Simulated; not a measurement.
# CHOSi (quartet): one geometry, many settings at a displaced geometry (v1)

What do other methods and options give for CHOSi (quartet) at this geometry, and how long do they take?

Program: an electronic-structure code, Gaussian basis. Level of theory: the settings change from run to run. These are calculated values, not measurements.

26 further runs of the same task are left out: 14 that didn't finish, 12 set aside as unsound or not needed. Runs told in other sessions of the task aren't counted.

### Step 1. The system

The geometry is a PBE0/def2-TZVP stationary point (not a proven minimum) with its atoms shifted at random (size 0.040 Å).

4 atoms, charge 0, spin multiplicity 4.

Atoms are counted from 1 here; the program's logs count them from 0.

Bond lengths: C1–O2 1.286 Å, O2–Si3 1.753 Å, Si3–H4 1.431 Å. Angles: C1–O2–Si3 137.3°, O2–Si3–H4 118.7°.

Geometry (Å):

```xyz
4

C    -0.0220    0.3167    1.7524
O    -0.0228   -0.3447    0.6493
Si    0.0252    0.0116   -1.0659
H    -0.0776    1.3754   -1.4865
```

### Step 2. BCCD(T) on ROHF/STO-3G

The input, in.yaml:

```yaml
crystal:
  periodic: [false, false, false]
  atoms:
    - {symbol: C, position_ang: [-0.021965, 0.316674, 1.752359]}
    - {symbol: O, position_ang: [-0.022798, -0.344664, 0.649328]}
    - {symbol: Si, position_ang: [0.025166, 0.011560, -1.065944]}
    - {symbol: H, position_ang: [-0.077611, 1.375361, -1.486542]}
basis:
  gaussian: {orbitals: STO-3G}
magnetization: {spin_polarized: false, initial_magnetization: 3}
correlation: {method: bccd_t, electrons: outside_noble_gas, diis_vectors: 2}
```

Launch:

```console
$ dft run in.yaml --threads 1 --pin off --events-out ev --progress --plain --max-ram 2393MiB
```

The log of the run (excerpt; [...] marks lines left out):

```text
Functional definition: HF
  name "HF"
  cite "Fock, Z. Phys. 61, 126 (1930) doi:10.1007/BF01340294"
  parent pbe
[...]
249 factors; integrals over basis functions are off by at most 2.5e-5 eV
[...]
mean field -10809.00990667 eV, -397.2237874600 hartree, gradient 2.6e-6 eV, S^2 3.750000; 8 other end points of the search recorded, 0 dependent functions left out
[...]
determinant -10809.00990667 eV, -397.2237874600 hartree, with singles and doubles -10812.41796914 eV, -397.3490314459 hartree
determinant -10808.42635024 eV, -397.2023421569 hartree, with singles and doubles -10811.52217458 eV, -397.3161116027 hartree
determinant -10807.43757140 eV, -397.1660052046 hartree, with singles and doubles -10810.57159985 eV, -397.2811786261 hartree
determinant -10805.95675397 eV, -397.1115861679 hartree, with singles and doubles -10811.36083541 eV, -397.3101824978 hartree
7 core orbitals not correlated: weight in the atoms' cores, before any rotation towards them, 1.000 or more for the frozen orbitals, at most 0.000 for the correlated occupied ones
reference -10809.00990667 eV, -397.2237874600 hartree; 9, 6 occupied and 4, 7 virtual orbitals, 249 factors
second order -2.68559268 eV of doubles, -0.02777684 eV of singles
cycle   1  -3.37137849 eV  change    3.7e-2 eV  update   2.5e-2
[...]
cycle  23  -3.36194154 eV  change   -3.9e-6 eV  update   6.0e-6
perturbative correction -0.23357698 eV, -0.0085837957 hartree
Total energy: -10812.60542519 eV, -397.3559203286 hartree
```

It took 0.57 s on 1 thread of Arm Neoverse V2, shared host.

From the report: correlation -3.5955 eV; largest double amplitude 0.08.

### Step 3. MP2 on ROHF/6-31G*

in.yaml: that of step 2 with these lines changed.

```diff
@@ -8,4 +8,6 @@
 basis:
-  gaussian: {orbitals: STO-3G}
+  gaussian: {orbitals: "6-31G*"}
 magnetization: {spin_polarized: false, initial_magnetization: 3}
-correlation: {method: bccd_t, electrons: outside_noble_gas, diis_vectors: 2}
+hamiltonian: {pseudopotentials: {relativity: none}}
+correlation: {method: mp2, electrons: outside_noble_gas}
+output: {forces: true}
```

Launched as before.

The log of the run (excerpt; [...] marks lines left out):

```text
Functional definition: HF
  name "HF"
  cite "Fock, Z. Phys. 61, 126 (1930) doi:10.1007/BF01340294"
  parent pbe
[...]
467 factors; integrals over basis functions are off by at most 1.3e-3 eV
[...]
mean field -10940.31088816 eV, -402.0490095310 hartree, gradient 1.8e-6 eV, S^2 3.750000; 4 other end points of the search recorded, 0 dependent functions left out
[...]
7 core orbitals not correlated: weight in the atoms' cores, before any rotation towards them, 1.000 or more for the frozen orbitals, at most 0.000 for the correlated occupied ones
reference -10940.31088816 eV, -402.0490095310 hartree; 9, 6 occupied and 35, 38 virtual orbitals, 467 factors
second order -8.57400703 eV of doubles, -0.10076973 eV of singles
[...]
Total energy: -10948.98566492 eV, -402.3678016969 hartree
Atom 0 at    -0.021965     0.316674     1.752359 Å, force    -0.002348     0.199165    -0.043302 eV/Å
Atom 1 at    -0.022798    -0.344664     0.649328 Å, force     0.015452    -0.214598    -0.417134 eV/Å
Atom 2 at     0.025166     0.011560    -1.065944 Å, force     0.064306    -1.081098     0.756201 eV/Å
Atom 3 at    -0.077611     1.375361    -1.486542 Å, force    -0.077410     1.096530    -0.295765 eV/Å
Dipole moment:     0.013423    -0.027688    -0.755819 e Å
```

Wall time 1.6 s (1 thread of Arm Neoverse V2, shared host).

### Step 4. BCCD on ROHF/cc-pVDZ

in.yaml: that of step 3 with these lines changed.

```diff
@@ -8,6 +8,5 @@
 basis:
-  gaussian: {orbitals: "6-31G*"}
+  gaussian: {orbitals: cc-pVDZ}
 magnetization: {spin_polarized: false, initial_magnetization: 3}
-hamiltonian: {pseudopotentials: {relativity: none}}
-correlation: {method: mp2, electrons: outside_noble_gas}
-output: {forces: true}
+correlation: {method: bccd, electrons: valence}
+scf: {omitted_lower_state_checks: [cluster_reference]}
```

Same command.

The log of the run (excerpt; [...] marks lines left out):

```text
Functional definition: HF
  name "HF"
  cite "Fock, Z. Phys. 61, 126 (1930) doi:10.1007/BF01340294"
  parent pbe
[...]
489 factors; integrals over basis functions are off by at most 1.2e-3 eV
[...]
mean field -10941.00242318 eV, -402.0744229739 hartree, gradient 2.1e-6 eV, S^2 3.750000; 4 other end points of the search recorded, 0 dependent functions left out
7 core orbitals not correlated: weight in the atoms' cores, before any rotation towards them, 1.000 or more for the frozen orbitals, at most 0.000 for the correlated occupied ones
reference -10941.00242318 eV, -402.0744229739 hartree; 9, 6 occupied and 35, 38 virtual orbitals, 489 factors
second order -8.92561963 eV of doubles, -0.10493167 eV of singles
cycle   1  -9.35195996 eV  change   -3.2e-1 eV  update   1.0e-1
[...]
cycle  18  -9.81181848 eV  change   -4.8e-6 eV  update   1.3e-5
Total energy: -10950.81424165 eV, -402.4350006523 hartree
Checks for a lower state left out: cluster_reference
```

Wall time 2.6 s (1 thread of Arm Neoverse V2, shared host).

From the report: correlation -9.8118 eV; largest double amplitude 0.08.

### Step 5. BCCD on UHF/def2-SVP

The input, in.yaml:

```yaml
crystal:
  periodic: [false, false, false]
  atoms:
    - {symbol: C, position_ang: [-0.021965, 0.316674, 1.752359]}
    - {symbol: O, position_ang: [-0.022798, -0.344664, 0.649328]}
    - {symbol: Si, position_ang: [0.025166, 0.011560, -1.065944]}
    - {symbol: H, position_ang: [-0.077611, 1.375361, -1.486542]}
basis:
  gaussian: {orbitals: def2-SVP}
magnetization: {spin_polarized: true, initial_magnetization: 3}
correlation: {method: bccd, electrons: outside_noble_gas}
accuracy: high
```

Launched as before.

The log of the run (excerpt; [...] marks lines left out):

```text
Functional definition: HF
  name "HF"
  cite "Fock, Z. Phys. 61, 126 (1930) doi:10.1007/BF01340294"
  parent pbe
[...]
1008 factors; integrals over basis functions are off by at most 3.5e-9 eV
[...]
mean field -10935.94984118 eV, -401.8887440102 hartree, gradient 2.9e-8 eV, S^2 3.763382; 14 other end points of the search recorded, 0 dependent functions left out
determinant -10935.94984118 eV, -401.8887440102 hartree, with singles and doubles -10945.52555941 eV, -402.2406451646 hartree
determinant -10935.57330840 eV, -401.8749066860 hartree, with singles and doubles -10945.02131220 eV, -402.2221144215 hartree
determinant -10934.31685047 eV, -401.8287327085 hartree, with singles and doubles -10943.45724698 eV, -402.1646360846 hartree
determinant -10934.22572157 eV, -401.8253837833 hartree, with singles and doubles -10943.53043361 eV, -402.1673256438 hartree
[...]
determinant -10932.64130095 eV, -401.7671573996 hartree, with singles and doubles -10941.65138968 eV, -402.0982720529 hartree
determinant -10932.56675981 eV, -401.7644180632 hartree, with singles and doubles -10941.47301108 eV, -402.0917167604 hartree
determinant -10935.94984118 eV, -401.8887440102 hartree, with singles and doubles -10945.52753011 eV, -402.2407175866 hartree
determinant -10935.57330840 eV, -401.8749066860 hartree, with singles and doubles -10945.02167641 eV, -402.2221278058 hartree
7 core orbitals not correlated: weight in the atoms' cores, before any rotation towards them, 1.000 or more for the frozen orbitals, at most 0.000 for the correlated occupied ones
reference -10935.94984118 eV, -401.8887440102 hartree; 9, 6 occupied and 35, 38 virtual orbitals, 1008 factors
second order -8.78522114 eV of doubles, -0.00000000 eV of singles
cycle   1  -9.53636122 eV  change    4.1e-2 eV  update   1.5e-2
[...]
cycle  29  -9.53988183 eV  change   1.4e-10 eV  update   1.5e-9
Total energy: -10945.48972301 eV, -402.2393282011 hartree
```

Run time: 20 s. Hardware: 1 thread of Arm Neoverse V2, shared host; peak memory 0.27 GiB.

From the report: ⟨S²⟩ of the determinant 3.763 (pure quartet: 3.75); correlation -9.5399 eV; largest double amplitude 0.08.

### Step 6. BCCD/cc-pVDZ

in.yaml: that of step 5 with these lines changed.

```diff
@@ -8,5 +8,7 @@
 basis:
-  gaussian: {orbitals: def2-SVP}
+  gaussian: {orbitals: cc-pVDZ}
 magnetization: {spin_polarized: true, initial_magnetization: 3}
+hamiltonian: {xc: {name: PBE0}}
 correlation: {method: bccd, electrons: outside_noble_gas}
 accuracy: high
+scf: {omitted_lower_state_checks: [cluster_reference]}
```

Same command.

The log of the run (excerpt; [...] marks lines left out):

```text
Functional definition: PBE0
  name "PBE0"
  cite "Adamo & Barone, J. Chem. Phys. 110, 6158 (1999) doi:10.1063/1.478522"
  cite "Perdew, Burke & Ernzerhof, Phys. Rev. Lett. 77, 3865 (1996) doi:10.1103/PhysRevLett.77.3865"
  parent pbe
[...]
1082 factors; integrals over basis functions are off by at most 3.3e-9 eV
[...]
mean field -10964.85697728 eV, -402.9510616682 hartree, gradient 5.0e-8 eV, S^2 3.757732; 3 other end points of the search recorded, 0 dependent functions left out
7 core orbitals not correlated: weight in the atoms' cores, before any rotation towards them, 1.000 or more for the frozen orbitals, at most 0.000 for the correlated occupied ones
reference -10940.52286525 eV, -402.0567995452 hartree; 9, 6 occupied and 35, 38 virtual orbitals, 1082 factors
second order -9.65143886 eV of doubles, -0.37757630 eV of singles
cycle   1  -9.72977326 eV  change    2.9e-1 eV  update   1.1e-1
[...]
cycle  36  -10.23609797 eV  change  -2.0e-10 eV  update   1.5e-9
Total energy: -10950.75896322 eV, -402.4329692073 hartree
Checks for a lower state left out: cluster_reference
```

Wall time 17 s (1 thread of Arm Neoverse V2, shared host); peak memory 0.31 GiB.

From the report: ⟨S²⟩ of the determinant 3.758 (pure quartet: 3.75); correlation -10.2361 eV; largest double amplitude 0.08.

### Step 7. MP2 on ROHF/6-31G*

The input, in.yaml:

```yaml
crystal:
  periodic: [false, false, false]
  atoms:
    - {symbol: C, position_ang: [-0.021965, 0.316674, 1.752359]}
    - {symbol: O, position_ang: [-0.022798, -0.344664, 0.649328]}
    - {symbol: Si, position_ang: [0.025166, 0.011560, -1.065944]}
    - {symbol: H, position_ang: [-0.077611, 1.375361, -1.486542]}
basis:
  gaussian: {orbitals: "6-31G*"}
magnetization: {spin_polarized: false, initial_magnetization: 3}
correlation: {method: mp2, electrons: all}
```

Same command.

The log of the run:

```text
Functional definition: HF
  name "HF"
  cite "Fock, Z. Phys. 61, 126 (1930) doi:10.1007/BF01340294"
  parent pbe
  exchange = exact_x
  correlation = 0
467 factors; integrals over basis functions are off by at most 1.3e-3 eV
mean field evaluation 1: about -10937.8421 eV, gradient 2.1e1 eV
mean field evaluation 2: about -10937.8798 eV, gradient 2.1e1 eV
mean field evaluation 4: about -10940.2121 eV, gradient 4.2e0 eV
mean field evaluation 8: about -10940.3098 eV, gradient 4.2e-1 eV
mean field evaluation 16: about -10940.0783 eV, gradient 3.0e0 eV
mean field evaluation 32: about -10940.2535 eV, gradient 3.8e0 eV
mean field -10940.31088816 eV, -402.0490095310 hartree, gradient 1.8e-6 eV, S^2 3.750000; 4 other end points of the search recorded, 0 dependent functions left out
mean field evaluation 64: about -10940.0592 eV, gradient 1.6e0 eV
reference -10940.31088816 eV, -402.0490095310 hartree; 16, 13 occupied and 35, 38 virtual orbitals, 467 factors
second order -9.04641489 eV of doubles, -0.10232648 eV of singles
Total energy: -10949.45962953 eV, -402.3852195750 hartree
```

It took 1.1 s on 1 thread of Arm Neoverse V2, shared host.

### Step 8. All runs side by side

Where basis and cores are those of an earlier UCCSDT(Q)/cc-pVDZ run (-10951.2399 eV), and the records show the same count of frozen orbitals and kind of state, the miss against it is given; a blank cell means that this couldn't be shown.

```
                          level         correlated  functions  energy (eV)  from UCCSDT(Q) (meV)    time
         BCCD(T) on ROHF/STO-3G  outside noble gas         20  -10812.6054                        0.57 s
             MP2 on ROHF/6-31G*  outside noble gas         51  -10948.9857                         1.6 s
           BCCD on ROHF/cc-pVDZ            valence         51  -10950.8142                 425.7   2.6 s
           BCCD on UHF/def2-SVP  outside noble gas         51  -10945.4897                          20 s
BCCD/cc-pVDZ (on PBE0 orbitals)  outside noble gas         51  -10950.7590                 481.0    17 s
             MP2 on ROHF/6-31G*                all         51  -10949.4596                         1.1 s
```

### Step 9. Results

| quantity | value |
| --- | --- |
| runs | 6 |
| quickest | BCCD(T) on ROHF/STO-3G, 0.57 s |
| slowest | BCCD on UHF/def2-SVP, 20 s |

Total energies in different bases, with other cores or another treatment of relativity can't be set against each other. BCCD on UHF/def2-SVP took 35 times as long as BCCD(T) on ROHF/STO-3G; the jobs differ in more than the method. Among the correlated runs with a miss given, it spans +426 to +481 meV. Cores frozen from Kohn-Sham orbitals shift the total energy.
